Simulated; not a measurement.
For rock-salt ScN, rVV10 (plane waves, PAW) gives:

* **lattice constant a**: 4.530 Å
* **bulk modulus B0**: 198 GPa
* **cohesive energy**: 6.80 eV/atom
* **band gap**: 0.03 eV

Q: What does r²SCAN+rVV10 (plane waves, PAW) give for the same quantities?

A: 
- lattice constant a: 4.489 Å (shrinks by 0.9 %)
- bulk modulus: 217 GPa (rises by 9.6 %)
- cohesive energy: 6.76 eV/atom (falls by 0.04 eV/atom)
- band gap: 0.30 eV (increases by 0.27 eV)

For comparison: lattice constant a 4.501 Å (measured, room temperature, not corrected to a static lattice, our sources range from 4.500 to 4.520; as tabulated in Ekuma et al. (2012), arXiv:1206.4277); band gap 0.9 ± 0.1 eV (measured, temperature not stated, no zero-point or thermal correction, indirect Γ-X, our sources range from 0.90 to 1.30; as tabulated in Qteish et al. (2006), arXiv:cond-mat/0611435).

Changes are worked out from the printed values.

Unless a cell is named, each level is at its own relaxed cell (rVV10 11.62, r²SCAN+rVV10 11.31 Å³/atom).

Density-functional gaps are differences of (generalised) Kohn–Sham levels.

The program's density-functional and Hartree–Fock values are scalar-relativistic unless marked +SOC, with PAW data made under PBE.

The program is a code for electronic structure.
